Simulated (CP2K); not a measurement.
# LiH (SMILES [LiH]): a chain of runs

Aim: a geometry optimisation (AM1), then vibrational wavenumbers of LiH. 

The calculation is run with CP2K 2026.2.

5 further runs of the same task are left out: 3 that didn't finish, 2 set aside as unsound or not needed.

**Measured values to compare with.**

Huber and Herzberg, Constants of Diatomic Molecules quotes, for the gas: bond length 1.5957 Å.

The runs below are set against these values where they give the same quantity.

### Step 1. The molecule

LiH has 2 atoms, charge 0, and is taken as a singlet. SMILES: `[LiH]`. The bond length is the measured one. The run starts from this shape.

Bond lengths: Li1–H2 1.596 Å.

### Step 2. A geometry optimisation at AM1 (run 1)

File gas.inp:

```
&GLOBAL
  PROJECT_NAME gas
  RUN_TYPE GEO_OPT
  PRINT_LEVEL LOW
&END

&FORCE_EVAL
  METHOD QS
  &DFT
    CHARGE 0
    MULTIPLICITY 1
    &QS
      METHOD AM1
      EPS_DEFAULT 1.0E-10
      &SE
        &COULOMB
          CUTOFF [angstrom] 50
          RC_RANGE [angstrom] 0
        &END
        &EXCHANGE
          CUTOFF [angstrom] 50
          RC_RANGE [angstrom] 0
        &END
      &END
    &END
    &POISSON
      PERIODIC NONE
      POISSON_SOLVER ANALYTIC
    &END
    &SCF
      SCF_GUESS ATOMIC
      EPS_SCF 1.0E-07
      MAX_SCF 100
      ADDED_MOS 2
      &DIAGONALIZATION
        ALGORITHM STANDARD
      &END
      &MIXING
        METHOD DIRECT_P_MIXING
        ALPHA 0.4
      &END
    &END
    &PRINT
      &MOMENTS
        PERIODIC F
        REFERENCE COM
        MAX_MOMENT 1
      &END
      &MULLIKEN OFF
      &END
      &HIRSHFELD OFF
      &END
    &END
  &END
  &SUBSYS
    &CELL
      ABC [angstrom] 12 12 13.6
      PERIODIC NONE
    &END
    &COORD
      Li     0.000000     0.000000     0.000000
      H      0.000000     0.000000     1.595700
    &END
    &TOPOLOGY
      &CENTER_COORDINATES
      &END
    &END
  &END
&END

&MOTION
  &GEO_OPT
    OPTIMIZER LBFGS
    MAX_ITER 100
    MAX_FORCE 1.0E-04
    RMS_FORCE 6.7E-05
  &END
  &PRINT
    &TRAJECTORY
      &EACH
        GEO_OPT 1
      &END
    &END
    &FORCES ON
      &EACH
        GEO_OPT 1
      &END
    &END
    &RESTART OFF
    &END
    &RESTART_HISTORY OFF
    &END
  &END
&END
```

Command:

```sh
$ OMP_NUM_THREADS=1 cp2k.psmp gas.inp > gas.out
```

Output, shortened:

```text
CP2K| version string:                                       CP2K version 2026.2
[...]
 GLOBAL| Method name                                                        CP2K
[...]
 GLOBAL| Run type                                                        GEO_OPT
[...]
                             - Atoms:                                          2
[...]
                             - Spherical basis functions:                      5
[...]
 Number of electrons:                                                          2
[...]
     1 P_Mix/Diag. 0.40E+00    0.0     0.75984362        -0.3093541259 -3.09E-01
[...]
  *** SCF run converged in    17 steps ***
[...]
 ENERGY| Total FORCE_EVAL ( QS ) energy [hartree]             -0.701366113909776
[...]
 OPT| Step number                                                              1
[...]
 OPT| Total energy [hartree]                                       -0.7050043543
[...]
 OPT| Step number                                                              2
[...]
 OPT| Total energy [hartree]                                       -0.7050209458
[...]
 OPT| Step number                                                              3
[...]
 OPT| Total energy [hartree]                                       -0.7050212567
[...]
 ***                    GEOMETRY OPTIMIZATION COMPLETED                      ***
[...]
     8 DIIS/Diag.  0.90E-09    0.0     2.3399E-09        -0.7050212567 -1.90E-08
  *** SCF run converged in     8 steps ***
  Core-core repulsion energy [eV]:                              8.26080301851934
  Core Hamiltonian energy [eV]:                               -23.05813973209577
  Two-electron integral energy [eV]:                           -8.77453465675944
  Electronic energy [eV]:                                     -27.44540706047549
  Total energy [eV]:                                          -19.18460404195616
  Atomic reference energy [eV]:                                20.44939849194125
  Heat of formation [kcal/mol]:                                29.16685522228604
[...]
 SE_DIPOLE| Moment [Debye]          0.00000000       0.00000000       5.66323209
 SE_DIPOLE| Derivative [a.u.]       0.00000000       0.00000000       0.00000000
 ENERGY| Total FORCE_EVAL ( QS ) energy [hartree]             -0.705021256658133
[...]
```

Wall time 1.2 s (1 thread of Intel Xeon Platinum 8488C (Sapphire Rapids), shared host); peak memory 0.19 GiB.

Steps, from the record of the run:

| step | energy from the first frame kept (eV) | largest force (eV/Å) |
| --- | --- | --- |
| 1 | 0.0000 | 0.0742 |
| 2 | -0.0005 | 0.0101 |
| 3 | -0.0005 | 0.0001 |
| 4 | -0.0005 | 0.0001 |

After the run. Bond lengths: Li1–H2 1.407 Å.

### Step 3. The harmonic vibrations at AM1 (run 2)

File gas.inp:

```
&GLOBAL
  PROJECT_NAME gas
  RUN_TYPE VIBRATIONAL_ANALYSIS
  PRINT_LEVEL LOW
&END

&FORCE_EVAL
  METHOD QUICKSTEP
  &DFT
    &QS
      METHOD AM1
      EPS_DEFAULT 1.0E-10
      &SE
        &COULOMB
          CUTOFF [angstrom] 50
          RC_RANGE [angstrom] 0
        &END
        &EXCHANGE
          CUTOFF [angstrom] 50
          RC_RANGE [angstrom] 0
        &END
      &END
    &END
    &POISSON
      PERIODIC NONE
      POISSON_SOLVER ANALYTIC
    &END
    # SCF settings
    &SCF
      SCF_GUESS ATOMIC
      EPS_SCF 1.0E-08
      MAX_SCF 100
      ADDED_MOS 2
      &DIAGONALIZATION
        ALGORITHM STANDARD
      &END
      &MIXING
        METHOD DIRECT_P_MIXING
        ALPHA 0.4
      &END
    &END
    &PRINT
      &MOMENTS
        PERIODIC F
        REFERENCE COM
        MAX_MOMENT 1
      &END
      &MULLIKEN OFF
      &END
      &HIRSHFELD OFF
      &END
    &END
  &END
  &SUBSYS
    &CELL
      ABC 12 12 13.4
      PERIODIC NONE
    &END
    &COORD
      Li     6.000000     6.000000     6.096649
      H      6.000000     6.000000     7.503351
    &END
    &TOPOLOGY
      &CENTER_COORDINATES
      &END
    &END
  &END
&END

&VIBRATIONAL_ANALYSIS
  DX 0.02
  INTENSITIES T
  NPROC_REP 1
  # extra output
  &PRINT
    &PROGRAM_RUN_INFO ON
    &END
  &END
&END
```

Command:

```sh
$ OMP_NUM_THREADS=1 cp2k.psmp -i gas.inp > gas.out 2>&1
```

Output, shortened:

```text
CP2K| version string:                                       CP2K version 2026.2
[...]
 GLOBAL| Method name                                                        CP2K
[...]
 GLOBAL| Run type                                           VIBRATIONAL_ANALYSIS
[...]
                             - Atoms:                                          2
[...]
                             - Spherical basis functions:                      5
[...]
  Dipole moment [Debye]
    X=   -0.00000003 Y=   -0.00000000 Z=    0.02303655     Total=     0.02303655
 VIB|
[...]
 VIB|Frequency (cm^-1)  1.3665449387E+03
 VIB|IR int (KM/Mole)   1.6716983055E+02
[...]
```

Wall time 1.2 s (1 thread of Intel Xeon Platinum 8488C (Sapphire Rapids), shared host); peak memory 0.19 GiB.

### Step 4. What came out

```
                           quantity          value
run 1, AM1: total energy at the end    -0.70502 Eh
          run 1, AM1: dipole moment         5.66 D
            run 1, AM1: bond length        1.407 Å
      run 1, AM1: heat of formation  29.2 kcal/mol
    run 2, AM1: harmonic wavenumber      1367 cm⁻¹
      run 2, AM1: zero-point energy     8.2 kJ/mol
```

What this shows: The optimisation (run 1, AM1) took 3 steps. The measured bond length is 1.596 Å (Huber and Herzberg, Constants of Diatomic Molecules); the computed value is 0.189 Å (12 %) too low. The one mode (run 2, AM1) is real, so the shape is a minimum at this level.
